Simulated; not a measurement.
**AlH2 (doublet): inputs that go wrong**

2 inputs are run for AlH2 (doublet) as typed; the log has to tell whether the result can be used and what must change.

Program: an electronic-structure code, Gaussian basis. Level of theory: the settings change from run to run. These are calculated values, not measurements.

24 further runs of the same task are left out: 5 for a known fault of the program, 7 that didn't finish, 12 set aside as unsound or not needed.

## Step 1: The geometry

The geometry is a PBE0/def2-TZVP stationary point (not a proven minimum) of the parent state, kept for this charge and spin.

3 atoms, charge 0, spin multiplicity 2.

Atoms are counted from 1 here; the program's logs count them from 0.

Bond lengths: Al1–H2 1.722 Å, Al1–H3 1.722 Å. Angles: H2–Al1–H3 63.0°.

Coordinates:

```xyz
3
AlH2
Al    0.00000    0.00000   -0.10210
H     0.00000    0.89958    1.36650
H     0.00000   -0.89958    1.36650
```

## Step 2: Input 1

The input, in.yaml:

```yaml
crystal:
  periodic: [false, false, false]
  atoms:
    - {symbol: Al, position_ang: [0.000000, 0.000000, -0.102095]}
    - {symbol: H, position_ang: [0.000000, 0.899579, 1.366496]}
    - {symbol: H, position_ang: [0.000000, -0.899579, 1.366496]}
basis:
  gaussian: {orbitals: 6-31G}
magnetization: {spin_polarized: false, initial_magnetization: 1}
correlation: {method: sc_nevpt2, electrons: outside_noble_gas, active_space: {window: {electrons: 40, orbitals: 30}}}
```

Command:

```
dft run in.yaml --threads 1 --pin off --events-out ev --progress --plain --max-ram 2393MiB
```

What it wrote:

```text
Functional definition: HF
  name "HF"
  cite "Fock, Z. Phys. 61, 126 (1930) doi:10.1007/BF01340294"
  parent pbe
  exchange = exact_x
  correlation = 0
202 factors; integrals over basis functions are off by at most 1.5e-4 eV
mean field evaluation 1: about -6609.5596 eV, gradient 7.4e0 eV
mean field evaluation 2: about -6609.5609 eV, gradient 7.4e0 eV
mean field evaluation 4: about -6610.2961 eV, gradient 9.1e-1 eV
mean field evaluation 8: about -6610.3163 eV, gradient 3.2e-4 eV
mean field evaluation 16: about -6609.4397 eV, gradient 2.5e-4 eV
mean field evaluation 32: about -6609.4397 eV, gradient 6.4e-4 eV
mean field -6610.31627793 eV, -242.9246425808 hartree, gradient 1.1e-6 eV, S^2 0.750000; 4 other end points of the search recorded, 0 dependent functions left out
reference -6610.31627793 eV, -242.9246425808 hartree; 8, 7 occupied and 9, 10 virtual orbitals, 202 factors
Error: 40 electrons in 30 orbitals form no window around the highest filled level of the reference
```

Wall time 0.12 s (1 thread of Arm Neoverse V1, shared host).

**Diagnosis.** The run stopped with an error. The active window can't be built from these electrons and orbitals. Fix: choose counts that fit the spin, the electrons and the basis.

## Step 3: Input 2

The input, in.yaml:

```yaml
crystal:
  periodic: [false, false, false]
  atoms:
    - {symbol: Al, position_ang: [0.000000, 0.000000, -0.102095]}
    - {symbol: H, position_ang: [0.000000, 0.899579, 1.366496]}
    - {symbol: H, position_ang: [0.000000, -0.899579, 1.366496]}
basis:
  gaussian: {orbitals: cc-pVDZ}
magnetization: {spin_polarized: false, initial_magnetization: 2}
correlation: {method: fic_mrcisd_q_relaxed, electrons: all, active_space: {window: {electrons: 1, orbitals: 4}, states: [{multiplicity: 2, weights: [0.5, 1]}], root: 0}}
scf: {lower_state_search: off}
```

Launched as before.

What it wrote:

```text
Error: a molecule whose nuclei and cores have a total charge of 15 cannot have a net charge of 0 together with 2 unpaired electrons
```

It took 0.03 s on 1 thread of Arm Neoverse V1, shared host.

What is wrong: The run was refused. The number of unpaired electrons doesn't fit the electron count. Fix: make charge and initial_magnetization agree.

## Step 4: Summary

| input | level | ended | cause | time |
| --- | --- | --- | --- | --- |
| 1 | NEVPT2(40,30)/6-31G | stopped by an error | the active window can't be built from these electrons and orbitals | 0.12 s |
| 2 | MRCISD+Q(relaxed)(1,4)/cc-pVDZ | refused | the number of unpaired electrons doesn't fit the electron count | 0.03 s |

1 stopped by an error, 1 refused.
